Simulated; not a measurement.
**CHOSi+ (triplet): inputs that go wrong**

2 inputs are run for CHOSi+ (triplet) as typed; the log has to tell whether the result can be used and what must change.

Method: the settings change from run to run; program: unnamed code, Gaussian basis.

20 further runs of the same task are left out: 10 that didn't finish, 10 set aside as unsound or not needed. Runs told in other sessions of the task aren't counted.

### Step 1. The geometry

The geometry is a PBE0/def2-TZVP stationary point (not a proven minimum) of the parent state, kept for this charge and spin.

4 atoms, charge 1, spin multiplicity 3.

Atoms are counted from 1 here; the program's logs count them from 0.

Bond lengths: C1–Si2 1.820 Å, C1–H4 1.084 Å, Si2–O3 1.530 Å. Angles: Si2–C1–H4 150.6°, C1–Si2–O3 122.3°.

### Step 2. Input 1

in.yaml

```yaml
crystal:
  periodic: [false, false, false]
  atoms:
    - {symbol: C, position_ang: [0.000000, -0.231556, 1.642911]}
    - {symbol: Si, position_ang: [0.000000, 0.419511, -0.056146]}
    - {symbol: O, position_ang: [0.000000, -0.495400, -1.281834]}
    - {symbol: H, position_ang: [0.000000, -1.066454, 2.334393]}
basis:
  gaussian: {orbitals: cc-pVDZ}
total_charge: 1
magnetization: {spin_polarized: false, initial_magnetization: 2}
correlation: {active_space: {ras: {orbitals: [6, 2, 36], electrons: 34, max_holes: 2, max_particles: 2}, fixed_orbitals: true}}
accuracy: high
output: {forces: true}
```

On the command line:

```
dft run in.yaml --threads 1 --pin off --events-out ev --progress --plain --max-ram 2393MiB
```

Output:

```text
Functional definition: HF
  name "HF"
  cite "Fock, Z. Phys. 61, 126 (1930) doi:10.1007/BF01340294"
  parent pbe
  exchange = exact_x
  correlation = 0
1050 factors; integrals over basis functions are off by at most 3.6e-9 eV
mean field evaluation 1: about -10921.0616 eV, gradient 6.8e1 eV
mean field evaluation 2: about -10921.1330 eV, gradient 6.8e1 eV
mean field evaluation 4: about -10924.8180 eV, gradient 4.0e1 eV
mean field evaluation 8: about -10932.1070 eV, gradient 1.8e0 eV
mean field evaluation 16: about -10932.2159 eV, gradient 5.5e-3 eV
mean field evaluation 32: about -10931.2726 eV, gradient 2.7e-1 eV
mean field evaluation 64: about -10929.0661 eV, gradient 2.0e1 eV
mean field evaluation 96: about -10930.6110 eV, gradient 1.9e0 eV
mean field evaluation 128: about -10930.9118 eV, gradient 3.3e-1 eV
mean field evaluation 160: about -10930.8171 eV, gradient 6.9e-1 eV
mean field evaluation 192: about -10920.1348 eV, gradient 2.7e1 eV
mean field evaluation 224: about -10930.6921 eV, gradient 4.4e0 eV
mean field evaluation 256: about -10931.0346 eV, gradient 3.4e0 eV
mean field -10932.21588669 eV, -401.7515237138 hartree, gradient 1.7e-8 eV, S^2 2.000000; 16 other end points of the search recorded, 0 dependent functions left out
reference -10932.21588669 eV, -401.7515237138 hartree; 15, 13 occupied and 36, 38 virtual orbitals, 1050 factors
Error: 34 electrons in 44 orbitals form no window around the highest filled level of the reference
```

Wall time 10 s (1 thread of Arm Neoverse N1, shared host).

**Diagnosis.** The run stopped with an error. The electron count of the restricted space is wrong. Fix: count the correlated electrons again.

### Step 3. Input 2

in.yaml

```yaml
crystal:
  periodic: [false, false, false]
  atoms:
    - {symbol: C, position_ang: [0.000000, -0.231556, 1.642911]}
    - {symbol: Si, position_ang: [0.000000, 0.419511, -0.056146]}
    - {symbol: O, position_ang: [0.000000, -0.495400, -1.281834]}
    - {symbol: H, position_ang: [0.000000, -1.066454, 2.334393]}
basis:
  gaussian: {orbitals: cc-pVDZ}
total_charge: 1
magnetization: {spin_polarized: false, initial_magnetization: 2}
correlation: {method: sc_nevpt2, electrons: valence, active_space: {window: {electrons: 4, orbitals: 4}, states: [{multiplicity: 3, irrep: T2g, weights: [1]}]}}
```

Launched as before.

Output:

```text
Functional definition: HF
  name "HF"
  cite "Fock, Z. Phys. 61, 126 (1930) doi:10.1007/BF01340294"
  parent pbe
  exchange = exact_x
  correlation = 0
the irreps are read with x along [0.000, 1.000, 0.000], y along [0.000, 0.000, 1.000] and z along [1.000, 0.000, 0.000] of the geometry given
924 factors; integrals over basis functions are off by at most 1.4e-7 eV
mean field evaluation 1: about -10921.0641 eV, gradient 6.8e1 eV
mean field evaluation 2: about -10921.1335 eV, gradient 6.8e1 eV
mean field evaluation 4: about -10924.8211 eV, gradient 4.0e1 eV
mean field evaluation 8: about -10932.1069 eV, gradient 1.8e0 eV
mean field evaluation 16: about -10932.2159 eV, gradient 5.5e-3 eV
mean field evaluation 32: about -10931.2731 eV, gradient 4.0e-3 eV
mean field evaluation 64: about -10931.2795 eV, gradient 4.3e-6 eV
mean field evaluation 96: about -10929.0649 eV, gradient 2.0e1 eV
mean field evaluation 128: about -10930.8171 eV, gradient 6.0e-3 eV
mean field evaluation 160: about -10927.4169 eV, gradient 3.0e1 eV
mean field evaluation 192: about -10928.7257 eV, gradient 6.2e0 eV
mean field evaluation 224: about -10930.9513 eV, gradient 5.1e-1 eV
mean field evaluation 256: about -10931.2794 eV, gradient 5.7e-2 eV
mean field -10932.21588661 eV, -401.7515237109 hartree, gradient 2.6e-6 eV, S^2 2.000000; 16 other end points of the search recorded, 0 dependent functions left out
reference -10932.21588661 eV, -401.7515237109 hartree; 15, 13 occupied and 36, 38 virtual orbitals, 924 factors
Error: the irrep T2g is not accepted for these orbitals, which take A', A'', or 1 to 2
```

Wall time 9.5 s (1 thread of Arm Neoverse N1, shared host).

What is wrong: The run stopped with an error. The symmetry label isn't among those of the (sub)group in which the program labels its orbitals. Fix: name an irrep that the log lists.

### Step 4. How the runs ended

```tsv
input	level	ended	cause	time
1	CISD/cc-pVDZ	stopped by an error	the electron count of the restricted space is wrong	10 s
2	NEVPT2(4,4)/cc-pVDZ	stopped by an error	the symmetry label isn't among those of the (sub)group in which the program labels its orbitals	9.5 s
```

2 stopped by an error.
